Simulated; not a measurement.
# BH₂− (singlet): inputs that go wrong at distance B1–H2 = 0.995 Å

2 inputs are run for BH₂− (singlet) as typed; the log has to tell whether the result can be used and what must change.

Computed with an electronic-structure code, Gaussian basis. Level: the settings change from run to run.

16 further runs of the same task are left out: 2 for a known fault of the program, 13 that didn't finish, 1 set aside as unsound or not needed.

## (1) What is computed

The geometry derives from a PBE0/def2-TZVPD stationary point (not a proven minimum). One bond is set to the value named and the two fragments are kept rigid.

3 atoms, charge -1, spin multiplicity 1.

Atoms are counted from 1 here; the program's logs count them from 0.

Bond lengths: B1–H2 0.995 Å, B1–H3 1.247 Å. Angles: H2–B1–H3 102.0°.

## (2) Attempt 1

File in.yaml:

```yaml
crystal:
  periodic: [false, false, false]
  atoms:
    - {symbol: B, position_ang: [0.000000, -0.110898, -0.015395]}
    - {symbol: H, position_ang: [0.000000, 0.515391, -0.788561]}
    - {symbol: H, position_ang: [0.000000, 0.674084, 0.953681]}
basis:
  gaussian: {orbitals: def2-SVPD}
total_charge: -1
correlation: {method: fic_mrcisd_q, electrons: outside_noble_gas, active_space: {window: {electrons: 2, orbitals: 2}, places: [1, 2]}}
```

Launch:

```console
> dft run in.yaml --threads 1 --pin off --events-out ev --progress --plain --max-ram 2393MiB
```

The log of the run:

```text
Error: invalid value for `correlation.active_space`: name one of window, places and ras
```

Run time: 0.03 s. Hardware: 1 thread of Arm Neoverse V1, shared host.

Diagnosis: The run was refused. The active space is defined twice. Fix: keep one definition.

## (3) Attempt 2

File in.yaml:

```yaml
crystal:
  periodic: [false, false, false]
  atoms:
    - {symbol: B, position_ang: [0.000000, -0.209564, -0.029092]}
    - {symbol: H, position_ang: [0.000000, 0.973934, -1.490144]}
    - {symbol: H, position_ang: [0.000000, 1.273817, 1.802171]}
basis:
  gaussian: {orbitals: "6-31++G**"}
total_charge: -1
correlation: {method: fic_mrcisd_q_relaxed, electrons: valence, active_space: {window: {electrons: 4, orbitals: 7}}}
```

Same command.

The log of the run, cut to the lines that bear on the results:

```text
Functional definition: HF
  name "HF"
  cite "Fock, Z. Phys. 61, 126 (1930) doi:10.1007/BF01340294"
  parent pbe
[...]
274 factors; integrals over basis functions are off by at most 8.2e-4 eV
[...]
mean field -696.23139167 eV, -25.5860317212 hartree, gradient 5.2e-6 eV, S^2 0.000000; 4 other end points of the search recorded, 0 dependent functions left out; unrestricted orbitals would lower it
reference -696.23139167 eV, -25.5860317212 hartree; 4, 4 occupied and 27, 27 virtual orbitals, 274 factors
state -698.15292031 eV, -25.6566465963 hartree
contracted CI cycle   1: correlation 0.00000000 eV, 0.0000000000 hartree, residual 8.91e0 eV
contracted CI cycle   2: correlation -1.30833154 eV, -0.0480802973 hartree, residual 2.78e0 eV
contracted CI cycle   3: correlation -1.49234963 eV, -0.0548428373 hartree, residual 1.64e0 eV
[...]
contracted CI cycle   8: correlation -1.57255584 eV, -0.0577903611 hartree, residual 1.06e-1 eV
contracted CI cycle   9: correlation -1.57279428 eV, -0.0577991239 hartree, residual 5.61e-2 eV
contracted CI cycle  10: correlation -1.57286515 eV, -0.0578017282 hartree, residual 3.26e-2 eV
contracted CI cycle  11: correlation -1.57288939 eV, -0.0578026189 hartree, residual 1.98e-2 eV
contracted CI cycle  12: correlation -1.57289869 eV, -0.0578029607 hartree, residual 1.19e-2 eV
contracted CI cycle  13: correlation -1.57290186 eV, -0.0578030772 hartree, residual 6.76e-3 eV
contracted CI cycle  14: correlation -1.57290282 eV, -0.0578031123 hartree, residual 3.62e-3 eV
contracted CI cycle  15: correlation -1.57290310 eV, -0.0578031229 hartree, residual 1.99e-3 eV
contracted CI cycle  16: correlation -1.57290319 eV, -0.0578031261 hartree, residual 1.12e-3 eV
state -698.15292031 eV, -25.6566465963 hartree; corrected -699.82191623 eV, -25.7179810652 hartree
Total energy: -699.82191623 eV, -25.7179810652 hartree
```

It took 2 s on 1 thread of Arm Neoverse V1, shared host.

Diagnosis: The run converged, which proves nothing about the input. The coordinates are scaled by the bohr-ångström factor. The shortest distance is 1.88 Å, against 0.99 Å in the geometry of step 1. Its energy belongs to another geometry. Fix: restore the coordinates in ångström.

## (4) Summary

```csv
attempt,level,ended,cause,time
1,"MRCISD+Q(2,2)/def2-SVPD",refused,the active space is defined twice,0.03 s
2,"MRCISD+Q(relaxed)(4,7)/6-31++G**",converged,the coordinates are scaled by the bohr-ångström factor,2 s
```

1 refused, 1 converged. The input that converges on a wrong geometry or spin is the dangerous one: no error points at it, so geometry and ⟨S²⟩ have to be checked.
